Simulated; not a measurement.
# H₃S+ (triplet): wave-function methods side by side at scale of all distances = 1.000, 6-31G

Aim: climb from Hartree-Fock through coupled cluster and multireference methods for H₃S+ (triplet) at one geometry and basis, and see what each rung misses.

Computed with an electronic-structure code, Gaussian basis. Level: 6-31G, core rule «outside noble gas», up to 5 orbitals frozen.

Plan: UHF; CCSD(T) on ROHF; CCSD(T) on UHF; BCCD(T) on ROHF; CISD as a restricted active space (open shells left free, so some higher excitations enter); CCSDT(Q) on ROHF; CCSDT(Q) on UHF; CISDTQ; CCSDTQ on ROHF; CCSDTQ on UHF; CASSCF and MRCISD+Q, 4 electrons in 4 orbitals; CASSCF and NEVPT2, 4 electrons in 4 orbitals; CASSCF and MRCISD+Q, 8 electrons in 7 orbitals; CASSCF and NEVPT2, 8 electrons in 7 orbitals; Full CI.

14 further runs of the same task are left out: 2 for a known fault of the program, 9 that didn't finish, 3 set aside as unsound or not needed. Runs told in other sessions of the task aren't counted.

## 1. The geometry

The geometry derives from a PBE0/def2-TZVP stationary point (not a proven minimum). All distances are scaled together.

4 atoms, charge 1, spin multiplicity 3.

Atoms are counted from 1 here; the program's logs count them from 0.

Bond lengths: S1–H2 1.357 Å, S1–H3 1.520 Å, S1–H4 1.520 Å. Angles: H2–S1–H3 89.9°, H2–S1–H4 89.9°, H3–S1–H4 179.9°.

In the tables R marks a restricted open-shell determinant and U an unrestricted one; 'pair' is the active space of 4 electrons in 4 orbitals; 'valence' is the active space of 8 electrons in 7 orbitals; energies count from the table's Hartree-Fock row.

## 2. UHF

File in.yaml:

```yaml
crystal:
  periodic: [false, false, false]
  atoms:
    - {symbol: S, position_ang: [0.000000, -0.039104, 0.000000]}
    - {symbol: H, position_ang: [0.000000, 1.318376, 0.000000]}
    - {symbol: H, position_ang: [0.000000, -0.037193, 1.520127]}
    - {symbol: H, position_ang: [0.000000, -0.037193, -1.520127]}
basis:
  gaussian: {orbitals: 6-31G}
total_charge: 1
magnetization: {spin_polarized: true, initial_magnetization: 2}
hamiltonian: {xc: hf}
output: {orbitals: {seedname: orbitals}}
```

Command:

```sh
$ dft run in.yaml --threads 1 --pin off --events-out ev --progress --plain --max-ram 2393MiB
```

What it wrote:

```text
Functional definition: HF
  name "HF"
  cite "Fock, Z. Phys. 61, 126 (1930) doi:10.1007/BF01340294"
  parent pbe
  exchange = exact_x
  correlation = 0
236 factors; integrals over basis functions are off by at most 3.1e-4 eV
mean field evaluation 1: about -10849.1299 eV, gradient 7.1e0 eV
mean field evaluation 2: about -10849.1371 eV, gradient 7.1e0 eV
mean field evaluation 4: about -10849.7110 eV, gradient 1.1e0 eV
mean field evaluation 8: about -10849.7361 eV, gradient 5.3e-3 eV
mean field -10849.73610463 eV, -398.7204476300 hartree, gradient 2.3e-5 eV, S^2 2.047088; 0 other end points of the search recorded, 0 dependent functions left out
reference -10849.73610463 eV, -398.7204476300 hartree; 10, 8 occupied and 9, 11 virtual orbitals, 236 factors
Total energy: -10849.73610463 eV, -398.7204476300 hartree
```

Wall time 1.3 s (1 thread of AMD EPYC 7B13, shared host).

From the report: ⟨S²⟩ of the determinant 2.047 (pure triplet: 2.00).

## 3. CCSD(T) on ROHF

Edit in.yaml of step 2 so:

```diff
@@ -10,4 +10,4 @@
 total_charge: 1
-magnetization: {spin_polarized: true, initial_magnetization: 2}
-hamiltonian: {xc: hf}
-output: {orbitals: {seedname: orbitals}}
+magnetization: {spin_polarized: false, initial_magnetization: 2}
+correlation: {method: ccsd_t, electrons: outside_noble_gas}
+output: {forces: true}
```

Launched as before.

What it wrote, shortened:

```text
Functional definition: HF
  name "HF"
  cite "Fock, Z. Phys. 61, 126 (1930) doi:10.1007/BF01340294"
  parent pbe
[...]
236 factors; integrals over basis functions are off by at most 3.1e-4 eV
[...]
mean field -10849.42861438 eV, -398.7091475716 hartree, gradient 2.5e-6 eV, S^2 2.000000; 0 other end points of the search recorded, 0 dependent functions left out
5 core orbitals not correlated: weight in the atoms' cores, before any rotation towards them, 1.000 or more for the frozen orbitals, at most 0.000 for the correlated occupied ones
reference -10849.42861438 eV, -398.7091475716 hartree; 5, 3 occupied and 9, 11 virtual orbitals, 236 factors
second order -1.54782063 eV of doubles, -0.14956987 eV of singles
cycle   1  -2.07577845 eV  change   -3.7e-1 eV  update   5.4e-2
[...]
cycle  11  -2.27389650 eV  change   -6.2e-7 eV  update   6.6e-7
perturbative correction -0.02199184 eV, -0.0008081852 hartree
[...]
Total energy: -10851.72450272 eV, -398.7935199118 hartree
Atom 0 at     0.000000    -0.039104     0.000000 Å, force     0.000000    -0.491817    -0.000000 eV/Å
Atom 1 at     0.000000     1.318376     0.000000 Å, force    -0.000000     0.881916     0.000000 eV/Å
Atom 2 at     0.000000    -0.037193     1.520127 Å, force     0.000000    -0.195049     1.525748 eV/Å
Atom 3 at     0.000000    -0.037193    -1.520127 Å, force    -0.000000    -0.195049    -1.525748 eV/Å
Dipole moment:    -0.000000     0.299673    -0.000000 e Å
```

Wall time 0.42 s (1 thread of AMD EPYC 7B13, shared host).

From the report: correlation -2.2959 eV; T1 0.023; largest double amplitude 0.13.

## 4. CCSD(T) on UHF

Edit in.yaml of step 3 so:

```diff
@@ -10,3 +10,3 @@
 total_charge: 1
-magnetization: {spin_polarized: false, initial_magnetization: 2}
+magnetization: {spin_polarized: true, initial_magnetization: 2}
 correlation: {method: ccsd_t, electrons: outside_noble_gas}
```

Launched as before.

What it wrote, shortened:

```text
Functional definition: HF
  name "HF"
  cite "Fock, Z. Phys. 61, 126 (1930) doi:10.1007/BF01340294"
  parent pbe
[...]
236 factors; integrals over basis functions are off by at most 3.1e-4 eV
[...]
mean field -10849.73610463 eV, -398.7204476300 hartree, gradient 2.0e-6 eV, S^2 2.047088; 0 other end points of the search recorded, 0 dependent functions left out
5 core orbitals not correlated: weight in the atoms' cores, before any rotation towards them, 1.000 or more for the frozen orbitals, at most 0.000 for the correlated occupied ones
reference -10849.73610463 eV, -398.7204476300 hartree; 5, 3 occupied and 9, 11 virtual orbitals, 236 factors
second order -1.37259263 eV of doubles, -0.00000000 eV of singles
cycle   1  -1.71167243 eV  change   -3.4e-1 eV  update   5.5e-2
[...]
cycle  10  -1.96959527 eV  change    1.3e-6 eV  update   2.2e-6
perturbative correction -0.01956260 eV, -0.0007189121 hartree
[...]
Total energy: -10851.72526249 eV, -398.7935478331 hartree
Atom 0 at     0.000000    -0.039104     0.000000 Å, force     0.000000    -0.492129     0.000000 eV/Å
Atom 1 at     0.000000     1.318376     0.000000 Å, force     0.000000     0.882751     0.000000 eV/Å
Atom 2 at     0.000000    -0.037193     1.520127 Å, force    -0.000000    -0.195311     1.527022 eV/Å
Atom 3 at     0.000000    -0.037193    -1.520127 Å, force     0.000000    -0.195311    -1.527022 eV/Å
Dipole moment:    -0.000000     0.299742    -0.000000 e Å
```

Wall time 0.39 s (1 thread of AMD EPYC 7B13, shared host).

From the report: ⟨S²⟩ of the determinant 2.047 (pure triplet: 2.00); correlation -1.9892 eV; T1 0.017; largest double amplitude 0.13.

## 5. BCCD(T) on ROHF

Edit in.yaml of step 4 so:

```diff
@@ -10,4 +10,3 @@
 total_charge: 1
-magnetization: {spin_polarized: true, initial_magnetization: 2}
-correlation: {method: ccsd_t, electrons: outside_noble_gas}
-output: {forces: true}
+magnetization: {spin_polarized: false, initial_magnetization: 2}
+correlation: {method: bccd_t, electrons: outside_noble_gas}
```

Launched as before.

What it wrote, shortened:

```text
Functional definition: HF
  name "HF"
  cite "Fock, Z. Phys. 61, 126 (1930) doi:10.1007/BF01340294"
  parent pbe
[...]
236 factors; integrals over basis functions are off by at most 3.1e-4 eV
[...]
mean field -10849.42861438 eV, -398.7091475716 hartree, gradient 2.5e-6 eV, S^2 2.000000; 0 other end points of the search recorded, 0 dependent functions left out
5 core orbitals not correlated: weight in the atoms' cores, before any rotation towards them, 1.000 or more for the frozen orbitals, at most 0.000 for the correlated occupied ones
reference -10849.42861438 eV, -398.7091475716 hartree; 5, 3 occupied and 9, 11 virtual orbitals, 236 factors
second order -1.54782063 eV of doubles, -0.14956987 eV of singles
cycle   1  -2.09069077 eV  change   -3.9e-1 eV  update   5.5e-2
[...]
cycle   9  -2.27445386 eV  change    7.9e-6 eV  update   5.5e-6
perturbative correction -0.02173820 eV, -0.0007988642 hartree
Total energy: -10851.72480644 eV, -398.7935310734 hartree
```

Wall time 0.45 s (1 thread of AMD EPYC 7B13, shared host).

From the report: correlation -2.2962 eV; largest double amplitude 0.13.

## 6. CISD as a restricted active space (open shells left free, so some higher excitations enter)

Edit in.yaml of step 5 so:

```diff
@@ -11,2 +11,2 @@
 magnetization: {spin_polarized: false, initial_magnetization: 2}
-correlation: {method: bccd_t, electrons: outside_noble_gas}
+correlation: {active_space: {ras: {orbitals: [3, 2, 9], electrons: 8, max_holes: 2, max_particles: 2}, fixed_orbitals: true}}
```

Same command.

What it wrote:

```text
Functional definition: HF
  name "HF"
  cite "Fock, Z. Phys. 61, 126 (1930) doi:10.1007/BF01340294"
  parent pbe
  exchange = exact_x
  correlation = 0
236 factors; integrals over basis functions are off by at most 3.1e-4 eV
mean field evaluation 1: about -10849.1343 eV, gradient 8.0e0 eV
mean field evaluation 2: about -10849.1405 eV, gradient 8.0e0 eV
mean field evaluation 4: about -10849.4285 eV, gradient 2.4e-1 eV
mean field evaluation 8: about -10849.4286 eV, gradient 7.9e-7 eV
mean field -10849.42861438 eV, -398.7091475716 hartree, gradient 2.5e-6 eV, S^2 2.000000; 0 other end points of the search recorded, 0 dependent functions left out
reference -10849.42861438 eV, -398.7091475716 hartree; 10, 8 occupied and 9, 11 virtual orbitals, 236 factors
state -10851.64096334 eV, -398.7904498964 hartree
Total energy: -10851.64096334 eV, -398.7904498964 hartree
```

Wall time 0.42 s (1 thread of AMD EPYC 7B13, shared host).

From the report: 1,976 determinants.

## 7. CCSDT(Q) on ROHF

Edit in.yaml of step 6 so:

```diff
@@ -11,2 +11,2 @@
 magnetization: {spin_polarized: false, initial_magnetization: 2}
-correlation: {active_space: {ras: {orbitals: [3, 2, 9], electrons: 8, max_holes: 2, max_particles: 2}, fixed_orbitals: true}}
+correlation: {method: ccsdt_q, electrons: outside_noble_gas}
```

Same command.

What it wrote, shortened:

```text
Functional definition: HF
  name "HF"
  cite "Fock, Z. Phys. 61, 126 (1930) doi:10.1007/BF01340294"
  parent pbe
[...]
388 factors; integrals over basis functions are off by at most 6.7e-8 eV
[...]
mean field -10849.42885278 eV, -398.7091563328 hartree, gradient 1.7e-6 eV, S^2 2.000000; 0 other end points of the search recorded, 0 dependent functions left out
5 core orbitals not correlated: weight in the atoms' cores, before any rotation towards them, 1.000 or more for the frozen orbitals, at most 0.000 for the correlated occupied ones
reference -10849.42885278 eV, -398.7091563328 hartree; 5, 3 occupied and 9, 11 virtual orbitals, 388 factors
second order -1.54784371 eV of doubles, -0.14957560 eV of singles
cycle   1  -2.07579075 eV  change   -3.7e-1 eV  update   5.5e-2
[...]
cycle  12  -2.30306247 eV  change    7.0e-7 eV  update   5.3e-7
perturbative correction -0.00073455 eV, -0.0000269944 hartree
Total energy: -10851.73264980 eV, -398.7938193117 hartree
```

Run time: 2.4 s. Hardware: 1 thread of AMD EPYC 7B13, shared host.

From the report: correlation -2.3038 eV; T1 0.023; largest double amplitude 0.14.

## 8. CCSDT(Q) on UHF

Edit in.yaml of step 7 so:

```diff
@@ -10,3 +10,3 @@
 total_charge: 1
-magnetization: {spin_polarized: false, initial_magnetization: 2}
+magnetization: {spin_polarized: true, initial_magnetization: 2}
 correlation: {method: ccsdt_q, electrons: outside_noble_gas}
```

Same command.

What it wrote, shortened:

```text
Functional definition: HF
  name "HF"
  cite "Fock, Z. Phys. 61, 126 (1930) doi:10.1007/BF01340294"
  parent pbe
[...]
388 factors; integrals over basis functions are off by at most 6.7e-8 eV
[...]
mean field -10849.73635574 eV, -398.7204568582 hartree, gradient 8.5e-6 eV, S^2 2.047090; 0 other end points of the search recorded, 0 dependent functions left out
5 core orbitals not correlated: weight in the atoms' cores, before any rotation towards them, 1.000 or more for the frozen orbitals, at most 0.000 for the correlated occupied ones
reference -10849.73635574 eV, -398.7204568582 hartree; 5, 3 occupied and 9, 11 virtual orbitals, 388 factors
second order -1.37260637 eV of doubles, -0.00000000 eV of singles
cycle   1  -1.71166917 eV  change   -3.4e-1 eV  update   5.6e-2
[...]
cycle  12  -1.99581126 eV  change    3.8e-7 eV  update   8.4e-7
perturbative correction -0.00061191 eV, -0.0000224872 hartree
Total energy: -10851.73277891 eV, -398.7938240562 hartree
```

Run time: 2.3 s. Hardware: 1 thread of AMD EPYC 7B13, shared host.

From the report: ⟨S²⟩ of the determinant 2.047 (pure triplet: 2.00); correlation -1.9964 eV; T1 0.016; largest double amplitude 0.13.

## 9. CISDTQ

Edit in.yaml of step 8 so:

```diff
@@ -10,3 +10,3 @@
 total_charge: 1
-magnetization: {spin_polarized: true, initial_magnetization: 2}
-correlation: {method: ccsdt_q, electrons: outside_noble_gas}
+magnetization: {spin_polarized: false, initial_magnetization: 2}
+correlation: {active_space: {ras: {orbitals: [3, 2, 9], electrons: 8, max_holes: 4, max_particles: 4}, fixed_orbitals: true}}
```

Launched as before.

What it wrote:

```text
Functional definition: HF
  name "HF"
  cite "Fock, Z. Phys. 61, 126 (1930) doi:10.1007/BF01340294"
  parent pbe
  exchange = exact_x
  correlation = 0
236 factors; integrals over basis functions are off by at most 3.1e-4 eV
mean field evaluation 1: about -10849.1343 eV, gradient 8.0e0 eV
mean field evaluation 2: about -10849.1405 eV, gradient 8.0e0 eV
mean field evaluation 4: about -10849.4285 eV, gradient 2.4e-1 eV
mean field evaluation 8: about -10849.4286 eV, gradient 7.9e-7 eV
mean field -10849.42861438 eV, -398.7091475716 hartree, gradient 2.5e-6 eV, S^2 2.000000; 0 other end points of the search recorded, 0 dependent functions left out
reference -10849.42861438 eV, -398.7091475716 hartree; 10, 8 occupied and 9, 11 virtual orbitals, 236 factors
state -10851.73174656 eV, -398.7937861182 hartree
Total energy: -10851.73174656 eV, -398.7937861182 hartree
```

It took 0.87 s on 1 thread of AMD EPYC 7B13, shared host.

From the report: 66,114 determinants.

## 10. CCSDTQ on ROHF

Edit in.yaml of step 9 so:

```diff
@@ -11,2 +11,2 @@
 magnetization: {spin_polarized: false, initial_magnetization: 2}
-correlation: {active_space: {ras: {orbitals: [3, 2, 9], electrons: 8, max_holes: 4, max_particles: 4}, fixed_orbitals: true}}
+correlation: {method: ccsdtq, electrons: outside_noble_gas}
```

The command is unchanged.

What it wrote, shortened:

```text
Functional definition: HF
  name "HF"
  cite "Fock, Z. Phys. 61, 126 (1930) doi:10.1007/BF01340294"
  parent pbe
[...]
388 factors; integrals over basis functions are off by at most 6.7e-8 eV
[...]
mean field -10849.42885278 eV, -398.7091563328 hartree, gradient 1.7e-6 eV, S^2 2.000000; 0 other end points of the search recorded, 0 dependent functions left out
5 core orbitals not correlated: weight in the atoms' cores, before any rotation towards them, 1.000 or more for the frozen orbitals, at most 0.000 for the correlated occupied ones
reference -10849.42885278 eV, -398.7091563328 hartree; 5, 3 occupied and 9, 11 virtual orbitals, 388 factors
second order -1.54784371 eV of doubles, -0.14957560 eV of singles
cycle   1  -2.07579094 eV  change   -3.7e-1 eV  update   5.5e-2
[...]
cycle  12  -2.30393826 eV  change    3.6e-7 eV  update   7.1e-7
Total energy: -10851.73279105 eV, -398.7938245023 hartree
```

It took 14 s on 1 thread of AMD EPYC 7B13, shared host.

From the report: correlation -2.3039 eV; T1 0.023; largest double amplitude 0.14.

## 11. CCSDTQ on UHF

Edit in.yaml of step 10 so:

```diff
@@ -10,3 +10,3 @@
 total_charge: 1
-magnetization: {spin_polarized: false, initial_magnetization: 2}
+magnetization: {spin_polarized: true, initial_magnetization: 2}
 correlation: {method: ccsdtq, electrons: outside_noble_gas}
```

Launched as before.

What it wrote, shortened:

```text
Functional definition: HF
  name "HF"
  cite "Fock, Z. Phys. 61, 126 (1930) doi:10.1007/BF01340294"
  parent pbe
[...]
388 factors; integrals over basis functions are off by at most 6.7e-8 eV
[...]
mean field -10849.73635574 eV, -398.7204568582 hartree, gradient 8.5e-6 eV, S^2 2.047090; 0 other end points of the search recorded, 0 dependent functions left out
5 core orbitals not correlated: weight in the atoms' cores, before any rotation towards them, 1.000 or more for the frozen orbitals, at most 0.000 for the correlated occupied ones
reference -10849.73635574 eV, -398.7204568582 hartree; 5, 3 occupied and 9, 11 virtual orbitals, 388 factors
second order -1.37260637 eV of doubles, -0.00000000 eV of singles
cycle   1  -1.71166922 eV  change   -3.4e-1 eV  update   5.6e-2
[...]
cycle  13  -1.99658448 eV  change    9.1e-7 eV  update   5.2e-7
Total energy: -10851.73294022 eV, -398.7938299844 hartree
```

It took 14 s on 1 thread of AMD EPYC 7B13, shared host.

From the report: ⟨S²⟩ of the determinant 2.047 (pure triplet: 2.00); correlation -1.9966 eV; T1 0.016; largest double amplitude 0.13.

## 12. CASSCF and MRCISD+Q, 4 electrons in 4 orbitals

Edit in.yaml of step 11 so:

```diff
@@ -10,3 +10,3 @@
 total_charge: 1
-magnetization: {spin_polarized: true, initial_magnetization: 2}
-correlation: {method: ccsdtq, electrons: outside_noble_gas}
+magnetization: {spin_polarized: false, initial_magnetization: 2}
+correlation: {method: fic_mrcisd_q, electrons: outside_noble_gas, active_space: {window: {electrons: 4, orbitals: 4}}}
```

Launched as before.

What it wrote, shortened:

```text
Functional definition: HF
  name "HF"
  cite "Fock, Z. Phys. 61, 126 (1930) doi:10.1007/BF01340294"
  parent pbe
[...]
236 factors; integrals over basis functions are off by at most 3.1e-4 eV
[...]
mean field -10849.42861438 eV, -398.7091475716 hartree, gradient 2.5e-6 eV, S^2 2.000000; 0 other end points of the search recorded, 0 dependent functions left out
reference -10849.42861438 eV, -398.7091475716 hartree; 10, 8 occupied and 9, 11 virtual orbitals, 236 factors
state -10850.30116630 eV, -398.7412132632 hartree
contracted CI cycle   1: correlation 0.00000000 eV, 0.0000000000 hartree, residual 8.28e0 eV
contracted CI cycle   2: correlation -1.32679487 eV, -0.0487588121 hartree, residual 1.54e0 eV
contracted CI cycle   3: correlation -1.38311864 eV, -0.0508286725 hartree, residual 4.19e-1 eV
contracted CI cycle   4: correlation -1.38671828 eV, -0.0509609567 hartree, residual 1.25e-1 eV
[...]
contracted CI cycle   4: correlation -1.70234529 eV, -0.0625600354 hartree, residual 1.20e-1 eV
contracted CI cycle   5: correlation -1.70264194 eV, -0.0625709372 hartree, residual 3.48e-2 eV
contracted CI cycle   6: correlation -1.70266685 eV, -0.0625718527 hartree, residual 9.69e-3 eV
contracted CI cycle   7: correlation -1.70266873 eV, -0.0625719216 hartree, residual 2.53e-3 eV
contracted CI cycle   8: correlation -1.70266886 eV, -0.0625719266 hartree, residual 7.09e-4 eV
state -10849.97255401 eV, -398.7291369843 hartree; corrected -10851.76299583 eV, -398.7949345075 hartree
state -10849.97255401 eV, -398.7291369843 hartree; corrected -10851.76299583 eV, -398.7949345075 hartree
the orbitals are reached from a further start. From the first start the search ends at -10850.30115731 eV, -398.7412129329 hartree
WARN: the results are in doubt because another end's mean lies 0.329 eV lower, and its corrected mean 0.028 eV higher
Total energy: -10851.76299583 eV, -398.7949345075 hartree
In doubt: another end's mean lies 0.329 eV lower, and its corrected mean 0.028 eV higher
```

Run time: 0.69 s. Hardware: 1 thread of AMD EPYC 7B13, shared host.

From the report: 18 determinants; active occupations 1.97, 1.00, 1.00, 0.03. Mind the lines of doubt at the end of the log.

## 13. CASSCF and NEVPT2, 4 electrons in 4 orbitals

Edit in.yaml of step 12 so:

```diff
@@ -11,2 +11,2 @@
 magnetization: {spin_polarized: false, initial_magnetization: 2}
-correlation: {method: fic_mrcisd_q, electrons: outside_noble_gas, active_space: {window: {electrons: 4, orbitals: 4}}}
+correlation: {method: sc_nevpt2, electrons: outside_noble_gas, active_space: {window: {electrons: 4, orbitals: 4}}}
```

The command is unchanged.

What it wrote, shortened:

```text
Functional definition: HF
  name "HF"
  cite "Fock, Z. Phys. 61, 126 (1930) doi:10.1007/BF01340294"
  parent pbe
[...]
236 factors; integrals over basis functions are off by at most 3.1e-4 eV
[...]
mean field -10849.42861438 eV, -398.7091475716 hartree, gradient 2.5e-6 eV, S^2 2.000000; 0 other end points of the search recorded, 0 dependent functions left out
reference -10849.42861438 eV, -398.7091475716 hartree; 10, 8 occupied and 9, 11 virtual orbitals, 236 factors
state -10850.30116630 eV, -398.7412132632 hartree
state -10850.30116630 eV, -398.7412132632 hartree; corrected -10851.39944646 eV, -398.7815743146 hartree
state -10849.97255401 eV, -398.7291369843 hartree
state -10849.97255401 eV, -398.7291369843 hartree; corrected -10851.33087710 eV, -398.7790544372 hartree
state -10850.30116630 eV, -398.7412132632 hartree; corrected -10851.39944646 eV, -398.7815743146 hartree
Total energy: -10851.39944646 eV, -398.7815743146 hartree
```

Wall time 0.21 s (1 thread of AMD EPYC 7B13, shared host).

From the report: 10 determinants; active occupations 1.95, 1.00, 1.00, 0.05.

(Part 1 of 2 ends here.)
